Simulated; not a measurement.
# BH3− (quartet): trial inputs and their diagnosis

3 inputs are run for BH3− (quartet) as typed; the log has to tell whether the result can be used and what must change.

The runs use an electronic-structure code, Gaussian basis; the settings change from run to run.

20 further runs of the same task are left out: 4 for a known fault of the program, 8 that didn't finish, 8 set aside as unsound or not needed.

**1. The system**

The geometry is a PBE0/def2-TZVPD stationary point (not a proven minimum) of the parent state, kept for this charge and spin.

4 atoms, charge -1, spin multiplicity 4.

Atoms are counted from 1 here; the program's logs count them from 0.

Bond lengths: B1–H2 1.216 Å, B1–H3 1.216 Å, B1–H4 1.216 Å. Angles: H2–B1–H3 120.0°, H2–B1–H4 120.0°, H3–B1–H4 120.0°.

**2. Try 1**

in.yaml

```yaml
crystal:
  periodic: [false, false, false]
  atoms:
    - {symbol: B, position_ang: [0.000000, 0.000000, 0.000000]}
    - {symbol: H, position_ang: [1.215774, 0.014597, 0.003233]}
    - {symbol: H, position_ang: [-0.620523, 1.045595, -0.003567]}
    - {symbol: H, position_ang: [-0.595251, -1.060192, 0.000333]}
basis:
  gaussian: {orbitals: 6-31G}
total_charge: -1
magnetization: {spin_polarized: false, initial_magnetization: 4}
correlation: {active_space: {window: {electrons: 5, orbitals: 5}, fixed_orbitals: true}}
```

Launch:

```bash
dft run in.yaml --threads 1 --pin off --events-out ev --progress --plain --max-ram 2393MiB
```

The log of the run:

```text
Error: a molecule whose nuclei and cores have a total charge of 8 cannot have a net charge of -1 together with 4 unpaired electrons
```

Run time: 0.03 s. Hardware: 1 thread of Intel Xeon Platinum 8375C at 2.90GHz, shared host.

**Diagnosis.** The run was refused. The number of unpaired electrons doesn't fit the electron count. Cure: make charge and initial_magnetization agree.

**3. Try 2**

in.yaml

```yaml
crystal:
  periodic: [false, false, false]
  atoms:
    - {symbol: B, position_ang: [0.000000, 0.000000, 0.000000]}
    - {symbol: H, position_ang: [1.215774, 0.014597, 0.003233]}
    - {symbol: H, position_ang: [-0.620523, 1.045595, -0.003567]}
    - {symbol: H, position_ang: [-0.595251, -1.060192, 0.000333]}
basis:
  gaussian: {orbitals: def2-mTZVP}
total_charge: -1
magnetization: {spin_polarized: false, initial_magnetization: 3}
correlation: {method: sc_nevpt2, electrons: outside_noble_gas, active_space: {window: {electrons: 5, orbitals: 5}, states: [{multiplicity: 4, weights: [1, 1]}], root: 5}}
```

Launched as before.

The log of the run:

```text
Error: the active space averages no state 5, counted from zero
```

Wall time 0.03 s (1 thread of Intel Xeon Platinum 8375C at 2.90GHz, shared host).

**Diagnosis.** The run was refused. The root asked for lies beyond the states averaged. To mend it, average more states or name a lower root.

**4. Try 3**

in.yaml

```yaml
crystal:
  periodic: [false, false, false]
  atoms:
    - {symbol: B, position_ang: [0.000000, 0.000000, 0.000000]}
    - {symbol: H, position_ang: [1.215774, 0.014597, 0.003233]}
    - {symbol: H, position_ang: [-0.620523, 1.045595, -0.003567]}
    - {symbol: H, position_ang: [-0.595251, -1.060192, 0.000333]}
basis:
  gaussian: {orbitals: 6-31G}
total_charge: -1
magnetization: {spin_polarized: false, initial_magnetization: 3}
correlation: {method: fic_mrcisd_q, electrons: valence, active_space: {window: {electrons: 5, orbitals: 5}, states: [{multiplicity: 4, irrep: 12, weights: [1]}]}}
scf: {omitted_lower_state_checks: [cluster_reference]}
```

The command is unchanged.

The log of the run:

```text
Functional definition: HF
  name "HF"
  cite "Fock, Z. Phys. 61, 126 (1930) doi:10.1007/BF01340294"
  parent pbe
  exchange = exact_x
  correlation = 0
these checks for a lower state are left out or cut short: cluster_reference
the irreps are read with x along [-0.003, 0.002, 1.000], y along [-0.012, 1.000, -0.002] and z along [-1.000, -0.012, -0.003] of the geometry given
342 factors; integrals over basis functions are off by at most 9.3e-8 eV
mean field evaluation 1: about -704.5579 eV, gradient 1.2e1 eV
mean field evaluation 2: about -704.5613 eV, gradient 1.2e1 eV
mean field evaluation 4: about -705.8484 eV, gradient 1.4e0 eV
mean field evaluation 8: about -705.9294 eV, gradient 2.3e-3 eV
mean field evaluation 16: about -706.4581 eV, gradient 8.7e-2 eV
mean field evaluation 32: about -706.4573 eV, gradient 8.6e-2 eV
mean field evaluation 64: about -704.8056 eV, gradient 6.5e-1 eV
a density is far from that of the atoms, so the factors are made again for it
353 factors; integrals over basis functions are off by at most 3.9e-8 eV
mean field evaluation 96: about -705.9294 eV, gradient 2.1e-4 eV
mean field evaluation 128: about -706.4574 eV, gradient 2.9e-2 eV
mean field evaluation 160: about -706.4456 eV, gradient 6.3e-1 eV
mean field -706.45841723 eV, -25.9618679785 hartree, gradient 4.0e-6 eV, S^2 3.750000; 7 other end points of the search recorded, 0 dependent functions left out
reference -705.92938869 eV, -25.9424265381 hartree; 6, 3 occupied and 9, 12 virtual orbitals, 353 factors
Error: the irrep 12 is not accepted for these orbitals, which take A1, B1, B2, A2, or 1 to 4
```

Run time: 0.33 s. Hardware: 1 thread of Intel Xeon Platinum 8375C at 2.90GHz, shared host.

Diagnosis: The run stopped with an error. The symmetry label isn't in the molecule's group. To mend it, name an irrep that the log lists.

**5. Summary**

```csv
try,level,ended,cause,time
1,"CASCI(5,5)/6-31G",refused,the number of unpaired electrons doesn't fit the electron count,0.03 s
2,"NEVPT2(5,5)/def2-mTZVP",refused,the root asked for lies beyond the states averaged,0.03 s
3,"MRCISD+Q(5,5)/6-31G",stopped by an error,the symmetry label isn't in the molecule's group,0.33 s
```

2 refused, 1 stopped by an error.
